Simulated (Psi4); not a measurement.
# TPSS/def2-SVP run of C3H3NO (SMILES c1cnoc1)

What is the energy change on altering one bond length of C3H3NO at TPSS/def2-SVP? 

The calculation is run with Psi4 1.11.

**What was measured.**

NIST CCCBDB quotes, for the gas: dipole moment 2.9 D.

The results are compared with them further down.

## 1. The system as given

C3H3NO has 8 atoms, charge 0, and is taken as a singlet. As SMILES, `c1cnoc1`. The shape is that of a PBE0-D4/def2-TZVP optimisation.

Bond lengths: C1–C2 1.416 Å, C2–N3 1.302 Å, N3–O4 1.373 Å, C1–C5 1.352 Å, O4–C5 1.333 Å, C1–H6 1.076 Å, C2–H7 1.080 Å, C5–H8 1.079 Å. Some angles: C1–C2–N3 112.0°, C2–C1–C5 102.7°, C2–N3–O4 105.7°, N3–O4–C5 109.2°, C1–C5–O4 110.4°, C1–C2–H7 129.0°, N3–C2–H7 119.0°, C2–C1–H6 128.9°, C5–C1–H6 128.4°, C1–C5–H8 133.5°.

## 2. A single-point energy at TPSS/def2-SVP

The input, input.json:

```json
{
  "schema_name": "qcschema_input",
  "schema_version": 1,
  "molecule": {
    "schema_name": "qcschema_molecule",
    "schema_version": 2,
    "symbols": ["C", "C", "N", "O", "C", "H", "H", "H"],
    "geometry": [-0.84765555, 0.61212009, 1.04035092, 1.75818229, 0.00801244, 1.06848895, 2.49398495, -1.00476738, -1.05034757, 0.38134673, -1.10057649, -2.55190506, -1.57508672, -0.13929171, -1.29075853, -1.97797633, 1.45869849, 2.50422727, 3.12273463, 0.27750628, 2.56277098, -3.35552999, -0.11172061, -2.28282695],
    "molecular_charge": 0,
    "molecular_multiplicity": 1,
    "fix_symmetry": "c1",
    "fix_com": true,
    "fix_orientation": true
  },
  "driver": "energy",
  "model": {
    "method": "tpss",
    "basis": "def2-SVP"
  },
  "keywords": {
    "reference": "rks",
    "puream": true,
    "e_convergence": 1e-09,
    "d_convergence": 1e-08,
    "scf_type": "pk",
    "dft_radial_points": 99,
    "dft_spherical_points": 590,
    "scf_properties": ["QUADRUPOLE", "LOWDIN_CHARGES", "MAYER_INDICES"]
  }
}
```

Command:

```bash
$ psi4 --qcschema input.json -n 1 --memory 2200MB
```

stdout:

```text
[...]
  Running in c1 symmetry.
[...]
  Nuclear repulsion =  163.234937957522419
[...]
  Multiplicity = 1
[...]
  Nalpha       = 18
  Nbeta        = 18
[...]
    Number of basis functions: 85
[...]
   @RKS iter   1:  -245.62854705323309    1.03947e-01   8.14475e-03 ADIIS/DIIS
[...]
   @RKS iter  12:  -245.89987435657613   -1.70246e-11   7.90071e-09 DIIS
[...]
    Orbital Energies [Eh]
    ---------------------
    Doubly Occupied:
       1A    -18.982785     2A    -14.152919     3A    -10.067997
       4A    -10.035794     5A    -10.015342     6A     -1.079559
       7A     -0.803461     8A     -0.737817     9A     -0.582989
      10A     -0.544857    11A     -0.503189    12A     -0.434521
      13A     -0.419296    14A     -0.383181    15A     -0.350567
      16A     -0.275664    17A     -0.261834    18A     -0.245464
[...]
  @RKS Final Energy:  -245.89987435657613
   => Energetics <=
    Nuclear Repulsion Energy =            163.2349379575224191
    One-Electron Energy =                -655.9592007868338897
    Two-Electron Energy =                 279.7242879209911166
    DFT Exchange-Correlation Energy =     -32.8998994482558160
    Empirical Dispersion Energy =           0.0000000000000000
    VV10 Nonlocal Energy =                  0.0000000000000000
    Total Energy =                       -245.8998743565761345
[...]
 Multipole Moments:
 ------------------------------------------------------------------------------------
     Multipole            Electronic (a.u.)      Nuclear  (a.u.)        Total (a.u.)
 ------------------------------------------------------------------------------------
 L = 1.  Multiply by 2.5417464519 to convert [e a0] to [Debye]
 Dipole X            :        -15.1214697           14.3105369           -0.8109327
 Dipole Y            :         11.7586124          -11.3284545            0.4301579
 Dipole Z            :         20.6777886          -20.0750141            0.6027745
 Magnitude           :                                                    1.0981734
 L = 2.  Multiply by 1.3450342976 to convert [e a0^2] to [Debye ang]
 Quadrupole XX       :       -128.0961107          107.3703110          -20.7257996
 Quadrupole XY       :         25.0827667          -24.2548426            0.8279241
[...]
```

The result, in JSON:

```text
{
 "driver": "energy",
 "model": {
  "method": "tpss",
  "basis": "def2-SVP"
 },
 "success": true,
 "return_result": -245.89987435657613,
 "properties": {
  "calcinfo_nbasis": 85,
  "calcinfo_nmo": 85,
  "calcinfo_nalpha": 18,
  "calcinfo_nbeta": 18,
  "calcinfo_natom": 8,
  "nuclear_repulsion_energy": 163.23493795752242,
  "return_energy": -245.89987435657613,
  "scf_one_electron_energy": -655.9592007868339,
  "scf_two_electron_energy": 279.7242879209911,
  "scf_xc_energy": -32.899899448255816,
  "scf_dipole_moment": [-0.8109327466192937, 0.4301579464778875, 0.6027744871347593],
  "scf_total_energy": -245.89987435657613,
  "scf_iterations": 12
 }
}
```

Run time: 71 s. Hardware: 1 thread of Intel Xeon Platinum 8259CL at 2.50GHz (Skylake/Cascade Lake), shared host; peak memory 1.5 GiB.

## 3. The distorted shape: energy and gradient at TPSS/def2-SVP

The input, calc.py:

```python
import psi4

psi4.set_memory(2200000000)
psi4.set_num_threads(1)
psi4.set_output_file('run.log', False)

mol = psi4.geometry("""
0 1
C     -1.026220     0.209834    -0.082049
C      0.352730    -0.109846    -0.067159
N      0.742100    -0.645786    -1.188399
O     -0.375860    -0.696486    -1.982989
C     -1.411160    -0.187796    -1.315619
H     -1.624360     0.657824     0.692601
H      1.652480     0.146850     1.356160
H     -2.353330    -0.173206    -1.840599
units angstrom
symmetry c1
no_reorient
no_com
""")

psi4.set_options({
    'puream': True,
    'e_convergence': 1e-09,
    'd_convergence': 1e-08,
    'scf_type': 'pk',
    'dft_radial_points': 99,
    'dft_spherical_points': 590,
})

e, wfn = psi4.gradient("tpss/def2-SVP", molecule=mol, return_wfn=True)
psi4.oeprop(wfn, "DIPOLE", "MULLIKEN_CHARGES", "WIBERG_LOWDIN_INDICES")
print('gradient / Eh bohr^-1')
print(e.np.round(6))
print(f'energy = {wfn.energy():.10f} Eh')
for k, v in sorted(psi4.core.scalar_variables().items()):
    print(f'{k:45s} {v:18.10f}')
```

Command:

```bash
$ python calc.py
```

run.log:

```text
[...]
  Running in c1 symmetry.
[...]
  Nuclear repulsion =  160.535845562174643
[...]
  Multiplicity = 1
[...]
  Nalpha       = 18
  Nbeta        = 18
[...]
    Number of basis functions: 85
[...]
   @RKS iter   1:  -245.37480228994562    1.82331e-01   9.01308e-03 DIIS/ADIIS
[...]
   @RKS iter  14:  -245.76961328741365   -1.08002e-12   1.20577e-09 DIIS
[...]
    Orbital Energies [Eh]
    ---------------------
    Doubly Occupied:
       1A    -18.994609     2A    -14.162660     3A    -10.078753
       4A    -10.077638     5A    -10.027935     6A     -1.090455
       7A     -0.809866     8A     -0.747341     9A     -0.585829
      10A     -0.538163    11A     -0.492314    12A     -0.443381
      13A     -0.418359    14A     -0.366235    15A     -0.303497
      16A     -0.282867    17A     -0.266880    18A     -0.253267
[...]
  @RKS Final Energy:  -245.76961328741365
   => Energetics <=
    Nuclear Repulsion Energy =            160.5358455621746430
    One-Electron Energy =                -650.2989276471259927
    Two-Electron Energy =                 276.7107747214223537
    DFT Exchange-Correlation Energy =     -32.7173059238846449
    Empirical Dispersion Energy =           0.0000000000000000
    VV10 Nonlocal Energy =                  0.0000000000000000
    Total Energy =                       -245.7696132874136481
[...]
  -Total Gradient:
     Atom            X                  Y                   Z
    ------   -----------------  -----------------  -----------------
       1       -0.000048525611    -0.008871680299    -0.022438896746
       2       -0.046033743764    -0.006517446259    -0.043910768087
       3       -0.030304646287     0.003434634438    -0.009394464465
       4       -0.000430590493     0.006679767794     0.016605200264
       5        0.011664554815    -0.001288487105     0.003715884794
       6        0.004884164646    -0.003688999552    -0.006404575644
       7        0.052660505951     0.010441491465     0.057772710668
       8        0.007609339735    -0.000189197616     0.004055751188
[...]
 Multipole Moments:
 ------------------------------------------------------------------------------------
     Multipole            Electronic (a.u.)      Nuclear  (a.u.)        Total (a.u.)
 ------------------------------------------------------------------------------------
 L = 1.  Multiply by 2.5417464519 to convert [e a0] to [Debye]
 Dipole X            :         22.9346076          -23.8961349           -0.9615272
 Dipole Y            :         19.2752018          -18.8741499            0.4010519
 Dipole Z            :         62.3535371          -61.9140514            0.4394857
 Magnitude           :                                                    1.1307188
[...]
  Mulliken Charges: (a.u.)
   Center  Symbol    Alpha    Beta     Spin     Total
       1     C     3.06242  3.06242  0.00000 -0.12485
       2     C     2.99652  2.99652  0.00000  0.00697
       3     N     3.52031  3.52031  0.00000 -0.04062
       4     O     4.08268  4.08268  0.00000 -0.16537
       5     C     2.90921  2.90921  0.00000  0.18158
       6     H     0.48377  0.48377  0.00000  0.03245
       7     H     0.46832  0.46832  0.00000  0.06336
       8     H     0.47676  0.47676  0.00000  0.04647
   Total alpha = 18.00000, Total beta = 18.00000, Total charge =  0.00000
[...]
```

Standard output:

```text
gradient / Eh bohr^-1
[[-4.9000e-05 -8.8720e-03 -2.2439e-02]
 [-4.6034e-02 -6.5170e-03 -4.3911e-02]
 [-3.0305e-02  3.4350e-03 -9.3940e-03]
 [-4.3100e-04  6.6800e-03  1.6605e-02]
 [ 1.1665e-02 -1.2880e-03  3.7160e-03]
 [ 4.8840e-03 -3.6890e-03 -6.4050e-03]
 [ 5.2661e-02  1.0441e-02  5.7773e-02]
 [ 7.6090e-03 -1.8900e-04  4.0560e-03]]
energy = -245.7696132874 Eh
CURRENT ENERGY                                   -245.7696132874
CURRENT REFERENCE ENERGY                         -245.7696132874
DD SOLVATION ENERGY                                 0.0000000000
DFT FUNCTIONAL TOTAL ENERGY                      -245.7696132874
DFT TOTAL ENERGY                                 -245.7696132874
DFT VV10 ENERGY                                     0.0000000000
DFT XC ENERGY                                     -32.7173059239
GRID ELECTRONS ALPHA                               18.0000002720
GRID ELECTRONS BETA                                18.0000002720
GRID ELECTRONS TOTAL                               36.0000005439
NUCLEAR REPULSION ENERGY                          160.5358455622
ONE-ELECTRON ENERGY                              -650.2989276471
PCM POLARIZATION ENERGY                             0.0000000000
PE ENERGY                                           0.0000000000
SCF ITERATION ENERGY                             -245.7696132874
SCF ITERATIONS                                     14.0000000000
SCF TOTAL ENERGY                                 -245.7696132874
TWO-ELECTRON ENERGY                               276.7107747214
XC GRID RADIAL POINTS                              99.0000000000
XC GRID SPHERICAL POINTS                          590.0000000000
XC GRID TOTAL POINTS                           439912.0000000000
```

Wall time 82 s (1 thread of Intel Xeon Platinum 8259CL at 2.50GHz (Skylake/Cascade Lake), shared host); peak memory 1.5 GiB.

## 4. Summary of results

Level: TPSS/def2-SVP.

| quantity | value |
| --- | --- |
| first shape: total energy | -245.89987 Eh |
| first shape: dipole moment | 2.79 D |
| first shape: HOMO energy | -6.68 eV |
| first shape: LUMO energy | -1.18 eV |
| first shape: HOMO–LUMO gap | 5.50 eV |
| distorted shape: total energy | -245.76961 Eh |
| distorted shape: dipole moment | 2.87 D |
| distorted shape: HOMO energy | -6.89 eV |
| distorted shape: LUMO energy | -3.39 eV |
| distorted shape: HOMO–LUMO gap | 3.51 eV |
| distorted shape: largest force on an atom | 4.055 eV/Å |
| energy change with the C2–H7 bond stretched from 1.080 to 1.944 Å | 3.545 eV |

One bond (distorted shape) is far stretched, which a spin-restricted single reference describes badly; a broken-symmetry solution may lie lower. With the C2–H7 bond stretched from 1.080 to 1.944 Å the energy rises by 3.54 eV (82 kcal/mol). The first shape isn't relaxed at this level, so the change isn't measured from a minimum. A restricted reference can't describe the breaking bond well at this length. Experiment gives 2.90 D for the dipole moment (NIST CCCBDB), so the computed value is 0.11 D (4 %) too low.
